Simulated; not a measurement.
# [NH4]+ (ammonium): levels of theory compared

We compute a comparison of 6 runs (B3LYP/6-31G, PBE/6-31G, SVWN5/6-31G, UPBE0/6-31G, RPA@PBE/6-31G, BCCD(T)/6-31G) of [NH4]+ (ammonium). 

The results are computed with an electronic-structure code.

2 further runs of the same task are left out: 1 that didn't finish, 1 set aside as unsound or not needed.

**Experimental background.**

The rotational data for the gas-phase ion belong to the deuterated isotopologue $\mathrm{NH_3D^+}$, a prolate symmetric top. Its ground-state constant is $B_0 = 131412.1315 \pm 0.013$ MHz ($1\sigma$), from millimetre-wave action spectroscopy of ions in a 4 K trap, fitted together with earlier ro-vibrational data [2]. The $J_K = 1_0$–$0_0$ frequency, equal to $2B_0 - 4D_J$, is $262817 \pm 6$ MHz ($3\sigma$), derived from infrared laser spectra, in a discharge, of the isotopologue's $\nu_4$ band, which is an N–H stretch and not the bend that carries this label in $\mathrm{NH_4^+}$ [1]. Zero-point motion places $B_0$ slightly below the equilibrium constant.

The vibrational values come from infrared spectra of ions in ices. The $\nu_4$ bend lies near 1450 cm$^{-1}$ in unphotolysed HNCO/NH$_3$ ice warmed to 120 K [4], near 1475 cm$^{-1}$ in photolysed H$_2$O/CO$_2$/NH$_3$/O$_2$ ices at 160 K [4], and near 1490 cm$^{-1}$ in ion-irradiated H$_2$O:NH$_3$:CO ice at 13 K [3]. Differences in matrix, counterion and temperature may explain the spread. A broad feature at 3000 cm$^{-1}$ in the HNCO/NH$_3$ ice is assigned to $\nu_1$, following earlier literature, and blends with overtones and combinations [4]. That stretch is infrared-inactive in the free tetrahedral ion, so the feature is a doubtful measure of its frequency.

Sources

[1] "Improved determination of the 1(0)-0(0) rotational frequency of NH3D+ from the high resolution spectrum of the v4 infrared band" (2013, arXiv:1306.3792)
[2] "Laboratory rotational ground state transitions of NH$_3$D$^+$ and CF$^+$" (2016, arXiv:1607.02369)
[3] "Radiolysis of ammonia-containing ices by energetic, heavy and highly charged ions inside dense astrophysical environments" (2009, arXiv:0910.3595)
[4] "Origin of the 6.85 micron band near young stellar objects: The ammonium ion (NH4+) revisited" (2002, arXiv:astro-ph/0212230)

This is context; the session makes no direct comparison.

## (1) The molecule

[NH4]+: 5 atoms, total charge +1, spin state singlet. SMILES: `[NH4+]`. The H2–N1 distance was set to 1.287 Å, away from the relaxed value.

Bond lengths: N1–H3 1.029 Å, N1–H4 1.030 Å, N1–H5 1.030 Å. Angles: H3–N1–H4 109.5°, H3–N1–H5 109.4°, H4–N1–H5 109.5°.

## (2) The energy at B3LYP/6-31G (run 1)

The input, input.yaml:

```yaml
crystal:
  periodic: [false, false, false]
  atoms:
    - {symbol: N, position_ang: [-0.113881, 0.112756, -0.201449]}
    - {symbol: H, position_ang: [0.455870, -0.450720, 0.805650]}
    - {symbol: H, position_ang: [-1.091861, 0.330246, 0.035111]}
    - {symbol: H, position_ang: [-0.089881, -0.524644, -1.009659]}
    - {symbol: H, position_ang: [0.383919, 0.983186, -0.435409]}
basis:
  gaussian:
    orbitals: 6-31G
total_charge: 1
hamiltonian:
  xc: {name: B3LYP}
accuracy: high
```

Command:

```console
$ dft run input.yaml --threads 1 --pin off --max-ram 2610MiB --events-out events.jsonl --progress --plain --runs-dir runs
```

The log of the run:

```text
Warning: RAYON_NUM_THREADS=1 ignored (pool sized by the plan → 1); use --threads N
Functional definition: B3LYP
  name "B3LYP"
  parameter a0 = 0.2
  parameter ax = 0.72
  parameter ac = 0.81
  exchange = (1 - a0 - ax)*slater_x + ax*b88_x + a0*exact_x
  correlation = (1 - ac)*vwn_rpa_c + ac*lyp_c
407 factors; integrals over basis functions are off by at most 3.2e-9 eV
mean field evaluation 1: about -1533.7596 eV, gradient 8.1e1 eV
mean field evaluation 2: about -1522.6069 eV, gradient 1.0e2 eV
mean field evaluation 4: about -1547.1190 eV, gradient 3.4e-1 eV
mean field evaluation 8: about -1547.1099 eV, gradient 4.0e-3 eV
mean field evaluation 16: about -1547.1099 eV, gradient 1.2e-9 eV
mean field -1547.10993268 eV, -56.8552413571 hartree, gradient 2.9e-8 eV, S^2 0.000000; 0 other end points of the search recorded, 0 dependent functions left out
reference -1547.10995350 eV, -56.8552421223 hartree; 5, 5 occupied and 12, 12 virtual orbitals, 407 factors
Total energy: -1547.10995350 eV, -56.8552421223 hartree
```

It took 0.34 s on 1 thread of Intel Xeon 6975P-C (Granite Rapids), shared host.

## (3) The energy at PBE/6-31G (run 2)

The input, in.yaml:

```yaml
crystal:
  periodic: [false, false, false]
  atoms:
    - {symbol: "N", position_ang: [-0.113881, 0.112756, -0.201449]}
    - {symbol: H, position_ang: [0.455870, -0.450720, 0.805650]}
    - {symbol: H, position_ang: [-1.091861, 0.330246, 0.035111]}
    - {symbol: H, position_ang: [-0.089881, -0.524644, -1.009659]}
    - {symbol: H, position_ang: [0.383919, 0.983186, -0.435409]}
basis:
  gaussian:
    orbitals: 6-31G
total_charge: 1
hamiltonian:
  xc: pbe
accuracy: high
```

Command:

```console
$ dft run in.yaml --threads 1 --pin off --max-ram 2610MiB --events-out events.jsonl --progress --plain --runs-dir runs
```

The log of the run:

```text
Warning: RAYON_NUM_THREADS=1 ignored (pool sized by the plan → 1); use --threads N
Functional definition: PBE
  name "PBE"
  parameter kappa = 0.804
  parameter beta = 0.06672455060314922
  exchange = pbe_x(kappa = kappa, mu = beta*pi^2/3)
  correlation = pbe_c(beta = beta)
407 factors; integrals over basis functions are off by at most 3.2e-9 eV
mean field evaluation 1: about -1528.4345 eV, gradient 9.0e1 eV
mean field evaluation 2: about -1504.1897 eV, gradient 1.2e2 eV
mean field evaluation 4: about -1545.1147 eV, gradient 1.2e0 eV
mean field evaluation 8: about -1545.1087 eV, gradient 1.6e-2 eV
mean field evaluation 16: about -1545.1087 eV, gradient 1.5e-8 eV
mean field -1545.10868659 eV, -56.7816969199 hartree, gradient 1.5e-8 eV, S^2 0.000000; 0 other end points of the search recorded, 0 dependent functions left out
reference -1545.10868812 eV, -56.7816969762 hartree; 5, 5 occupied and 12, 12 virtual orbitals, 407 factors
Total energy: -1545.10868812 eV, -56.7816969762 hartree
```

It took 0.34 s on 1 thread of Intel Xeon 6975P-C (Granite Rapids), shared host.

Runs 3 to 5 aren't shown in full; the table further down has their settings and results.

## (4) The energy at BCCD(T)/6-31G (run 6)

The input, input.yaml:

```yaml
crystal:
  periodic: [false, false, false]
  atoms:
    - symbol: "N"
      position_ang: [-0.113881, 0.112756, -0.201449]
    - symbol: H
      position_ang: [0.455870, -0.450720, 0.805650]
    - symbol: H
      position_ang: [-1.091861, 0.330246, 0.035111]
    - symbol: H
      position_ang: [-0.089881, -0.524644, -1.009659]
    - symbol: H
      position_ang: [0.383919, 0.983186, -0.435409]
basis:
  gaussian:
    orbitals: 6-31G
total_charge: 1
correlation:
  method: bccd_t
  frozen_orbitals: {H: 0, "N": 1}
accuracy: high
scf:
  omitted_lower_state_checks: [cluster_reference, increment]
```

Command:

```console
$ dft run input.yaml --threads 1 --pin off --max-ram 2610MiB --events-out events.jsonl --progress --plain --runs-dir runs
```

The log of the run, cut to the lines that bear on the results:

```text
Warning: RAYON_NUM_THREADS=1 ignored (pool sized by the plan → 1); use --threads N
Functional definition: HF
  name "HF"
[...]
407 factors; integrals over basis functions are off by at most 3.2e-9 eV
[...]
mean field -1536.82336805 eV, -56.4772170796 hartree, gradient 1.1e-8 eV, S^2 0.000000; 0 other end points of the search recorded, 0 dependent functions left out
1 core orbitals not correlated: weight in the atoms' cores, before any rotation towards them, 1.000 or more for the frozen orbitals, at most 0.000 for the correlated occupied ones
reference -1536.82336805 eV, -56.4772170796 hartree; 4, 4 occupied and 12, 12 virtual orbitals, 407 factors
second order -3.41592851 eV of doubles, -0.00000000 eV of singles
cycle   1  -3.66571352 eV  change   -2.5e-1 eV  update   4.4e-2
[...]
cycle  17  -3.85367126 eV  change   2.2e-10 eV  update  1.5e-10
perturbative correction -0.04776589 eV, -0.0017553639 hartree
Total energy: -1540.72480520 eV, -56.6205922504 hartree
Checks for a lower state left out: cluster_reference, increment
```

Wall time 0.12 s (1 thread of Intel Xeon 6975P-C (Granite Rapids), shared host).

## (5) Overview of the runs

```tsv
run	level	frozen core orbitals	energy (Eh)	wall time
1	B3LYP/6-31G	–	-56.855242	0.34 s
2	PBE/6-31G	–	-56.781697	0.34 s
3	SVWN5/6-31G	–	-56.367790	0.24 s
4	UPBE0/6-31G	–	-56.784029	0.48 s
5	RPA@PBE/6-31G	1	-56.681949	0.42 s
6	BCCD(T)/6-31G	1	-56.620592	0.12 s
```

## (6) Outcome

```
                                         quantity         value
                              run 6: total energy  -56.62059 Eh
run 6: correlation energy (1 core orbital frozen)    -143.4 mEh
                            run 6: (T) correction     -1.76 mEh
```

What this shows: Totals of different functionals can't be ranked against each other. All runs together took 1.9 s, the longest 0.48 s.
